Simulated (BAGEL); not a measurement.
# singlet NO+ at 6 levels

We compute a comparison of 6 runs (HF/STO-3G, HF/6-31G*, B3LYP/6-31G*, PBE0/def2-TZVPPD, RI-MP2/def2-TZVPPD, FCI/STO-3G) of singlet NO+. 

The results are computed with BAGEL 1.2.2.

1 further run of the same task is left out (set aside as unsound or not needed). Runs told in other sessions of the task aren't counted.

**Experimental background.**

Nitric oxide is a stable gaseous radical with a regular $^2\Pi$ ground state, the $^2\Pi_{1/2}$ component lying below $^2\Pi_{3/2}$ [1]. Its electric dipole moment is small, $0.15872 \pm 0.00002$ D, a value quoted from earlier work [1].

The rotational and fine-structure constants come from high-resolution spectroscopy, with $1\sigma$ uncertainties. A joint fit to several isotopologues gives $Y_{01} = 51111.1842 \pm 0.0011$ MHz for $^{14}$N$^{16}$O [1]. This Dunham coefficient is close to, but not identical with, the Born–Oppenheimer equilibrium rotational constant. The same fit gives an equilibrium spin-orbit constant of $3695477.03 \pm 0.21$ MHz [1]. For $^{14}$N$^{18}$O in its vibrational ground state, terahertz measurements at room temperature on gas enriched to 97% in $^{18}$O give $3691991.767 \pm 0.053$ MHz [1]. The two differ by about 3485 MHz, mostly because the second is averaged over zero-point vibration; a calculation at the equilibrium bond length is therefore better compared with the first.

The magnetic hyperfine constants of $^{14}$N, measured in $^{14}$N$^{18}$O ($v=0$), are $a = 84.214 \pm 0.039$ MHz for the nuclear spin-orbital term, $b_F = 22.425 \pm 0.14$ MHz for the Fermi contact term, and $c = -58.871 \pm 0.2$ MHz and $d = 112.585 \pm 0.011$ MHz for the dipolar terms [1]. For $^{17}$O, the joint fit gives $a = -173.0583 \pm 0.01$ MHz, $b_F = -35.460 \pm 0.11$ MHz, $c = 92.871 \pm 0.17$ MHz and $d = -206.1216 \pm 0.007$ MHz [1]. All four signs are reversed between the nuclei, as their magnetic moments have opposite signs.

The quadrupole coupling constants of $^{14}$N in $^{14}$N$^{18}$O are $eQq_1 = -1.837 \pm 0.027$ MHz (axial) and $eQq_2 = 23.76 \pm 0.74$ MHz (perpendicular) [1]. The corresponding $^{17}$O values are $-1.425 \pm 0.047$ MHz and $-30.02 \pm 1.6$ MHz [1].

At the nitrogen K-edge, the static soft X-ray absorption spectrum of the gas, recorded with a high-harmonic source, has a strong peak at 399.8 eV and weak peaks around 407.5 eV [2]. They are assigned, with the help of ab initio calculations, to excitation of a nitrogen 1s electron into the $2\pi$ orbital and into Rydberg orbitals, respectively [2]. The measured spectrum agrees well with a synchrotron reference [2].

Sources

[1] "Terahertz spectroscopy of N$^{18}$O and isotopic invariant fit of several nitric oxide isotopologs" (2014, arXiv:1412.4974)
[2] "Real-time observation of electronic, vibrational, and rotational dynamics in nitric oxide with attosecond soft X-ray pulses at 400 eV" (2019, arXiv:1904.10456)

The runs below aren't set against these values.

## 1. The structure to begin with

NO+: 2 atoms, total charge +1, spin state singlet. As SMILES of the parent species, `[N]=O`. Geometry: relaxed at PBE0-D4/def2-TZVP. That shape belongs to the parent species and isn't relaxed for this state.

Bond lengths: N1–O2 1.140 Å.

## 2. A single-point energy at HF/STO-3G (density fitting with cc-pvqz-jkfit) (run 1)

hf.json reads:

```json
{ "bagel" : [

{
  "title" : "molecule",
  "basis" : "sto-3g",
  "df_basis" : "cc-pvqz-jkfit",
  "angstrom" : "true",
  "geometry" : [
    { "atom" : "N", "xyz" : [      -0.483620,       0.177030,      -0.243990 ] },
    { "atom" : "O", "xyz" : [       0.483620,      -0.177030,       0.243990 ] }
  ]
},

{
  "title" : "hf",
  "charge" : 1
},

{
  "title" : "print",
  "file" : "orbitals.molden",
  "orbitals" : "true"
}

]}
```

Command:

```console
BAGEL_NUM_THREADS=1 BAGEL hf.json > hf.out
```

Standard output:

```text
* using 1 threads per process

  ===============================================================
  ===============================================================

  *** Geometry ***

  { "atom" : "N", "xyz" : [     -0.913909,      0.334538,     -0.461074 ] },
  { "atom" : "O", "xyz" : [      0.913909,     -0.334538,      0.461074 ] },

  Number of auxiliary basis functions:      212

  Since a DF basis is specified, we compute 2- and 3-index integrals:
    o Being stored without compression. Storage requirement is 0.000 GB

  Number of basis functions:       10
  Number of electrons      :       15

    * METHOD: MOLECULE                             0.02

  *** RHF ***

  === Nuclear Repulsion ===
    26.0003105964

      * DIIS with orbital gradients will be used.

  === RHF iteration (sto-3g) ===
      0       -127.19626615          0.01892582           0.00
      1       -127.19771366          0.02059573           0.00
      2       -127.20406612          0.00105277           0.00
      3       -127.20413595          0.00012820           0.00
      4       -127.20413705          0.00003299           0.00
      5       -127.20413713          0.00000338           0.00
      6       -127.20413713          0.00000081           0.00
      7       -127.20413713          0.00000001           0.00
    * SCF iteration converged.

    * Permanent dipole moment:
           (    0.174100,    -0.063730,     0.087835) a.u.

    * METHOD: HF                                   0.03

    * METHOD: PRINT                                0.00

  ===============================================================
```

It took 0.18 s on 1 thread of Arm Neoverse V1, shared host.

## 3. The energy at HF/6-31G(d) (density fitting with cc-pvqz-jkfit, spherical functions) (run 2)

hf.json: that of step 2 with these lines changed.

```diff
@@ -4,5 +4,5 @@
   "title" : "molecule",
-  "basis" : "sto-3g",
+  "basis" : "6-31gs.json",
   "df_basis" : "cc-pvqz-jkfit",
-  "angstrom" : "true",
+  "angstrom" : true,
   "geometry" : [
@@ -21,3 +21,3 @@
   "file" : "orbitals.molden",
-  "orbitals" : "true"
+  "orbitals" : true
 }
```

The basis set 6-31G* is read from a file made from the Basis Set Exchange's data (not shown).

Command:

```console
BAGEL_NUM_THREADS=1 BAGEL hf.json > hf.out
```

Standard output:

```text
* using 1 threads per process

  ===============================================================
  ===============================================================

  *** Geometry ***

  { "atom" : "N", "xyz" : [     -0.913909,      0.334538,     -0.461074 ] },
  { "atom" : "O", "xyz" : [      0.913909,     -0.334538,      0.461074 ] },

  Number of auxiliary basis functions:      212

  Since a DF basis is specified, we compute 2- and 3-index integrals:
    o Being stored without compression. Storage requirement is 0.001 GB

  Number of basis functions:       28
  Number of electrons      :       15

    * METHOD: MOLECULE                             0.03

  *** RHF ***

  === Nuclear Repulsion ===
    26.0003105964

      * DIIS with orbital gradients will be used.

  === RHF iteration (6-31gs.json) ===
      0       -128.82155301          0.03377888           0.00
      1       -128.83384884          0.03195141           0.00
      2       -128.87520249          0.00560920           0.00
      3       -128.87673879          0.00069769           0.00
      4       -128.87678646          0.00008278           0.00
      5       -128.87678706          0.00002953           0.00
      6       -128.87678717          0.00000405           0.00
      7       -128.87678717          0.00000062           0.00
      8       -128.87678717          0.00000027           0.00
      9       -128.87678717          0.00000006           0.00
     10       -128.87678717          0.00000001           0.00
    * SCF iteration converged.

    * Permanent dipole moment:
           (    0.321869,    -0.117821,     0.162385) a.u.

    * METHOD: HF                                   0.04

    * METHOD: PRINT                                0.00

  ===============================================================
```

It took 0.2 s on 1 thread of Arm Neoverse V1, shared host.

## 4. A single-point energy at B3LYP/6-31G(d) (density fitting with cc-pvqz-jkfit, spherical functions) (run 3)

calc.json reads:

```json
{ "bagel": [

{
  "title": "molecule",
  "basis": "6-31gs.json",
  "df_basis": "cc-pvqz-jkfit",
  "angstrom": true,
  "geometry": [
    { "atom": "N", "xyz": [      -0.483620,       0.177030,      -0.243990 ] },
    { "atom": "O", "xyz": [       0.483620,      -0.177030,       0.243990 ] }
  ]
},

{ "title": "ks", "xc_func": "b3lyp", "charge": 1 },

{ "title": "print", "file": "orbitals.molden", "orbitals": true }

]}
```

The basis set 6-31G* is read from a file made from the Basis Set Exchange's data (not shown).

Command:

```console
BAGEL_NUM_THREADS=1 BAGEL calc.json > calc.out
```

Standard output:

```text
* using 1 threads per process

  ===============================================================
  ===============================================================

  *** Geometry ***

  { "atom" : "N", "xyz" : [     -0.913909,      0.334538,     -0.461074 ] },
  { "atom" : "O", "xyz" : [      0.913909,     -0.334538,      0.461074 ] },

  Number of auxiliary basis functions:      212

  Since a DF basis is specified, we compute 2- and 3-index integrals:
    o Being stored without compression. Storage requirement is 0.001 GB

  Number of basis functions:       28
  Number of electrons      :       15

    * METHOD: MOLECULE                             0.03

  *** Kohn-Sham DFT ***

    * Removing 1878 points whose weight is below 1.00e-10
    * Grid points: 27934

  === Nuclear Repulsion ===
    26.0003105964

       - DIIS with orbital gradients will be used.

  === KS iteration (b3lyp / 6-31gs.json) ===
      0       -119.23409992          0.20898946           0.03
      1       -113.81313055          0.39420194           0.02
      2       -116.75693983          0.27366536           0.02
      3       -126.13353982          0.22794146           0.02
      4       -128.69570255          0.13765697           0.02
      5       -127.43109305          0.20307295           0.02
      6       -129.16970478          0.09186477           0.02
      7       -129.02411904          0.11182709           0.02
      8       -129.51011089          0.01157401           0.02
      9       -129.51510045          0.00433066           0.02
     10       -129.51581041          0.00050501           0.02
     11       -129.51582020          0.00001062           0.02
     12       -129.51582021          0.00000033           0.02
     13       -129.51582021          0.00000007           0.02
     14       -129.51582021          0.00000002           0.02
     15       -129.51582021          0.00000000           0.02
    * SCF iteration converged.

    * Permanent dipole moment:
           (    0.198806,    -0.072774,     0.100299) a.u.

    * METHOD: KS                                   0.41

    * METHOD: PRINT                                0.00

  ===============================================================
```

Wall time 0.56 s (1 thread of Arm Neoverse V1, shared host).

Runs 4 to 5 aren't shown in full; the table further down has their settings and results.

## 5. A single-point energy at FCI/STO-3G (density fitting with cc-pvqz-jkfit) (run 6)

fci.json reads:

```json
{ "bagel" : [

{
  "title" : "molecule",
  "basis" : "sto-3g",
  "df_basis" : "cc-pvqz-jkfit",
  "angstrom" : true,
  "geometry" : [
    { "atom" : "N", "xyz" : [   -0.483620,    0.177030,   -0.243990 ] },
    { "atom" : "O", "xyz" : [    0.483620,   -0.177030,    0.243990 ] }
  ]
},
{
  "title" : "hf",
  "charge" : 1
},
{
  "title" : "fci",
  "nstate" : 1,
  "charge" : 1,
  "ncore" : 2
}

]}
```

Command:

```console
BAGEL_NUM_THREADS=1 BAGEL fci.json > fci.out
```

Standard output:

```text
* using 1 threads per process

  ===============================================================
  ===============================================================

  *** Geometry ***

  { "atom" : "N", "xyz" : [     -0.913909,      0.334538,     -0.461074 ] },
  { "atom" : "O", "xyz" : [      0.913909,     -0.334538,      0.461074 ] },

  Number of auxiliary basis functions:      212

  Since a DF basis is specified, we compute 2- and 3-index integrals:
    o Being stored without compression. Storage requirement is 0.000 GB

  Number of basis functions:       10
  Number of electrons      :       15

    * METHOD: MOLECULE                             0.02

  *** RHF ***

  === Nuclear Repulsion ===
    26.0003105964

      * DIIS with orbital gradients will be used.

  === RHF iteration (sto-3g) ===
      0       -127.19626615          0.01892582           0.00
      1       -127.19771366          0.02059573           0.00
      2       -127.20406612          0.00105277           0.00
[... 4 lines of this table left out ...]
      7       -127.20413713          0.00000001           0.00
    * SCF iteration converged.

    * Permanent dipole moment:
           (    0.174100,    -0.063730,     0.087835) a.u.

    * METHOD: HF                                   0.03

  ---------------------------
        FCI calculation
  ---------------------------

  Performs exactly the same way as Knowles & Handy 1984 CPL

  o alpha-beta strings
      length:           112
  o size of the space
      determinant space:  3136
      spin-adapted space: 1176

  o single displacement lists (alpha)
      length:          1120
  o single displacement lists (beta)
      length:          1120

     guess   0:   closed 11111...             open ........

  === FCI iteration ===

      0  0      -127.20413713     1.15e-02      0.00
      1  0      -127.36709243     5.44e-03      0.00
      2  0      -127.39384069     2.45e-03      0.00
[... 15 lines of this table left out ...]
     18  0 *    -127.40138448     3.99e-11      0.00

     * ci vector, state   0, <S^2> = 0.0000
       22222...     0.9433823313
       22.222..    -0.1224864495
       222.2.2.    -0.1224864495
       22ab2ba.     0.0694654482
       22ba2ab.     0.0694654482
       2.2222..    -0.0522003613
       2.222.2.    -0.0522003613
       22bb2aa.    -0.0520327389
       22aa2bb.    -0.0520327389

    * METHOD: FCI                                  0.03

  ===============================================================
```

It took 0.2 s on 1 thread of Arm Neoverse V1, shared host.

## 6. Overview of the runs

```tsv
run	level	frozen core orbitals	number of roots	energy (Eh)	HOMO energy (eV)	LUMO energy (eV)	HOMO–LUMO gap (eV)	wall time
1	HF/STO-3G (density fitting with cc-pvqz-jkfit)	–	–	-127.204137	-29.80	-8.65	21.15	0.18 s
2	HF/6-31G* (density fitting with cc-pvqz-jkfit, spherical functions)	–	–	-128.876787	-30.15	-8.80	21.34	0.2 s
3	B3LYP/6-31G* (density fitting with cc-pvqz-jkfit, spherical functions)	–	–	-129.515820	-24.92	-14.44	10.49	0.56 s
4	PBE0/def2-TZVPPD (density fitting with cc-pvqz-jkfit)	–	–	-129.437368	-25.15	-13.92	11.23	0.95 s
5	RI-MP2/def2-TZVPPD (density fitting with cc-pvqz-jkfit)	2	–	-129.369506	–	–	–	0.34 s
6	FCI/STO-3G (density fitting with cc-pvqz-jkfit)	2	1	-127.401384	–	–	–	0.2 s
```

## 7. What came out

| quantity | value |
| --- | --- |
| run 6: total energy | -127.40138 Eh |

In words: Against full CI in this basis: HF +197.2 mEh. Over runs 1, 2, 3, 4 the HOMO–LUMO gap runs from 10.49 eV (B3LYP/6-31G*) to 21.34 eV (HF/6-31G*). Exact exchange widens orbital gaps. Totals of different functionals can't be ranked against each other. In runs 1, 6 the basis is minimal, so the values are rough. All runs together took 2.4 s, the longest 0.95 s.
